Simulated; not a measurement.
# AlBH₂ (triplet): correlated methods under varied settings at scale of all distances = 1.981

What do other methods and options give for AlBH₂ (triplet) at this geometry, and how long do they take?

Method: the settings change from run to run; program: unnamed code, Gaussian basis.

17 further runs of the same task are left out: 16 that didn't finish, 1 set aside as unsound or not needed.

## Step 1: The geometry

The geometry derives from a PBE0/def2-TZVP stationary point (not a proven minimum). All distances are scaled together.

4 atoms, charge 0, spin multiplicity 3.

Atoms are counted from 1 here; the program's logs count them from 0.

No contacts short enough for the rule that draws bonds.

## Step 2: MP2 on UHF/6-31G

Contents of in.yaml:

```yaml
crystal:
  periodic: [false, false, false]
  atoms:
    - {symbol: B, position_ang: [0.000000, 0.000000, 2.082683]}
    - {symbol: Al, position_ang: [0.000000, 0.000000, -1.698676]}
    - {symbol: H, position_ang: [0.000000, 0.000000, 4.426380]}
    - {symbol: H, position_ang: [0.000000, 0.000000, -4.810387]}
basis:
  gaussian: {orbitals: 6-31G}
magnetization: {spin_polarized: true, initial_magnetization: 2}
correlation: {method: mp2, electrons: outside_noble_gas}
output: {forces: true}
```

Run with:

```console
dft run in.yaml --threads 1 --pin off --events-out ev --progress --plain --max-ram 2393MiB
```

The program printed, shortened:

```text
Functional definition: HF
  name "HF"
  cite "Fock, Z. Phys. 61, 126 (1930) doi:10.1007/BF01340294"
  parent pbe
[...]
328 factors; integrals over basis functions are off by at most 2.7e-4 eV
[...]
mean field -7275.84468182 eV, -267.3823603122 hartree, gradient 4.7e-6 eV, S^2 2.766430; 29 other end points of the search recorded, 0 dependent functions left out
6 core orbitals not correlated: weight in the atoms' cores, before any rotation towards them, 1.000 or more for the frozen orbitals, at most 0.000 for the correlated occupied ones
reference -7275.84468182 eV, -267.3823603122 hartree; 5, 3 occupied and 15, 17 virtual orbitals, 328 factors
second order -1.22359687 eV of doubles, -0.00000000 eV of singles
[...]
Total energy: -7277.06827868 eV, -267.4273266676 hartree
Atom 0 at     0.000000     0.000000     2.082683 Å, force    -0.000000    -0.000000     0.805356 eV/Å
Atom 1 at     0.000000     0.000000    -1.698676 Å, force    -0.000000    -0.000000     0.153018 eV/Å
Atom 2 at     0.000000     0.000000     4.426380 Å, force     0.000000    -0.000000    -0.928175 eV/Å
Atom 3 at     0.000000     0.000000    -4.810387 Å, force    -0.000000    -0.000000    -0.030199 eV/Å
Dipole moment:     0.000000    -0.000000    -0.044454 e Å
```

Wall time 2.3 s (1 thread of Arm Neoverse N1, shared host).

From the report: ⟨S²⟩ of the determinant 2.766 (pure triplet: 2.00). The determinant is far from a pure spin state, so its energy mixes those of several spin states (harmless only where they are near-degenerate, as at dissociation).

## Step 3: CCSD on UHF/6-31G

in.yaml: that of step 2 with these lines changed.

```diff
@@ -8,5 +8,4 @@
 basis:
-  gaussian: {orbitals: 6-31G}
+  gaussian: {orbitals: 6-31G, point_charges: [{charge: -0.50, position_ang: [3.430, -0.315, 0.220]}]}
 magnetization: {spin_polarized: true, initial_magnetization: 2}
-correlation: {method: mp2, electrons: outside_noble_gas}
-output: {forces: true}
+correlation: {method: ccsd, electrons: all, diis_vectors: 12}
```

Same command.

The program printed, shortened:

```text
Functional definition: HF
  name "HF"
  cite "Fock, Z. Phys. 61, 126 (1930) doi:10.1007/BF01340294"
  parent pbe
[...]
328 factors; integrals over basis functions are off by at most 2.7e-4 eV
[...]
mean field -7276.02719141 eV, -267.3890674161 hartree, gradient 4.1e-6 eV, S^2 2.756703; 58 other end points of the search recorded, 0 dependent functions left out
determinant -7276.02719141 eV, -267.3890674161 hartree, with singles and doubles -7278.64007048 eV, -267.4850889508 hartree
determinant -7276.02705729 eV, -267.3890624870 hartree, with singles and doubles -7278.62718205 eV, -267.4846153098 hartree
determinant -7275.97021311 eV, -267.3869735019 hartree, with singles and doubles -7278.34673058 eV, -267.4743089084 hartree
determinant -7275.88488577 eV, -267.3838377801 hartree, with singles and doubles -7278.26405037 eV, -267.4712704666 hartree
[...]
determinant -7275.84513921 eV, -267.3823771211 hartree, with singles and doubles -7278.58250858 eV, -267.4829735898 hartree
determinant -7275.03287903 eV, -267.3525271099 hartree, with singles and doubles -7278.59164106 eV, -267.4833092024 hartree
determinant -7274.75815742 eV, -267.3424312771 hartree, with singles and doubles -7278.59420441 eV, -267.4834034036 hartree
determinant -7274.62272287 eV, -267.3374541491 hartree, with singles and doubles -7278.18200956 eV, -267.4682555225 hartree
determinant -7275.19034847 eV, -267.3583140050 hartree, with singles and doubles -7278.76485568 eV, -267.4896747223 hartree
reference -7276.02719141 eV, -267.3890674161 hartree; 11, 9 occupied and 15, 17 virtual orbitals, 328 factors
second order -1.35310401 eV of doubles, -0.00000000 eV of singles
cycle   1  -2.72764899 eV  change    7.8e-7 eV  update   5.6e-6
[...]
cycle   5  -2.72760742 eV  change    6.7e-6 eV  update   1.8e-6
Total energy: -7278.75479883 eV, -267.4893051399 hartree
```

Wall time 37 s (1 thread of Arm Neoverse N1, shared host).

From the report: ⟨S²⟩ of the determinant 2.757 (pure triplet: 2.00); correlation -2.7276 eV; T1 0.067; largest double amplitude 0.23. The determinant is far from a pure spin state, so its energy mixes those of several spin states (harmless only where they are near-degenerate, as at dissociation).

## Step 4: CCSD on UHF/def2-mTZVP

in.yaml: that of step 3 with these lines changed.

```diff
@@ -8,4 +8,4 @@
 basis:
-  gaussian: {orbitals: 6-31G, point_charges: [{charge: -0.50, position_ang: [3.430, -0.315, 0.220]}]}
+  gaussian: {orbitals: def2-mTZVP}
 magnetization: {spin_polarized: true, initial_magnetization: 2}
-correlation: {method: ccsd, electrons: all, diis_vectors: 12}
+correlation: {method: ccsd, electrons: all, diis_vectors: 4}
```

The command is unchanged.

The program printed, shortened:

```text
Functional definition: HF
  name "HF"
  cite "Fock, Z. Phys. 61, 126 (1930) doi:10.1007/BF01340294"
  parent pbe
[...]
439 factors; integrals over basis functions are off by at most 4.7e-4 eV
[...]
mean field -7276.64671852 eV, -267.4118346172 hartree, gradient 1.1e-6 eV, S^2 2.881228; 39 other end points of the search recorded, 0 dependent functions left out
determinant -7276.64671852 eV, -267.4118346172 hartree, with singles and doubles -7281.96334190 eV, -267.6072169227 hartree
determinant -7276.61265166 eV, -267.4105826834 hartree, with singles and doubles -7282.09926151 eV, -267.6122118762 hartree
determinant -7276.57068382 eV, -267.4090403935 hartree, with singles and doubles -7281.92263542 eV, -267.6057209874 hartree
determinant -7276.33964703 eV, -267.4005499483 hartree, with singles and doubles -7281.43114086 eV, -267.5876588953 hartree
[...]
determinant -7276.61265166 eV, -267.4105826834 hartree, with singles and doubles -7282.22393625 eV, -267.6167935887 hartree
determinant -7276.57068382 eV, -267.4090403935 hartree, with singles and doubles -7282.06160806 eV, -267.6108281376 hartree
determinant -7276.17814998 eV, -267.3946150411 hartree, with singles and doubles -7281.82026671 eV, -267.6019590066 hartree
determinant -7275.74399230 eV, -267.3786600405 hartree, with singles and doubles -7282.26983217 eV, -267.6184802324 hartree
determinant -7275.30892629 eV, -267.3626716596 hartree, with singles and doubles -7281.83553372 eV, -267.6025200588 hartree
[...]
reference -7275.74399231 eV, -267.3786600411 hartree; 11, 9 occupied and 36, 38 virtual orbitals, 439 factors
second order -4.95819744 eV of doubles, -0.00000000 eV of singles
cycle   1  -6.52583393 eV  change    5.9e-6 eV  update   3.1e-5
cycle   2  -6.52583333 eV  change    6.0e-7 eV  update   1.4e-5
Total energy: -7282.26982564 eV, -267.6184799926 hartree
```

Run time: 92 s. Hardware: 1 thread of Arm Neoverse N1, shared host.

From the report: ⟨S²⟩ of the determinant 2.010 (pure triplet: 2.00); correlation -6.5258 eV; T1 0.028; largest double amplitude 0.19.

## Step 5: The runs in one table

Where basis and cores are those of an earlier FCI/6-31G run (-7278.5505 eV), and the state is the same kind, the miss against it is given.

```
                                    level         correlated  functions  energy (eV)  from FCI (meV)   time
                         MP2 on UHF/6-31G  outside noble gas         26   -7277.0683          1482.2  2.3 s
CCSD on UHF/6-31G (beside a point charge)                all         26   -7278.7548                   37 s
                   CCSD on UHF/def2-mTZVP                all         47   -7282.2698                   92 s
```

## Step 6: Outcome

| quantity | value |
| --- | --- |
| runs | 3 |
| quickest | MP2 on UHF/6-31G, 2.3 s |
| slowest | CCSD on UHF/def2-mTZVP, 92 s |

**Reading.** Total energies in different bases, with other cores or another treatment of relativity can't be set against each other. CCSD on UHF/def2-mTZVP took 41 times as long as MP2 on UHF/6-31G; the jobs differ in more than the method.
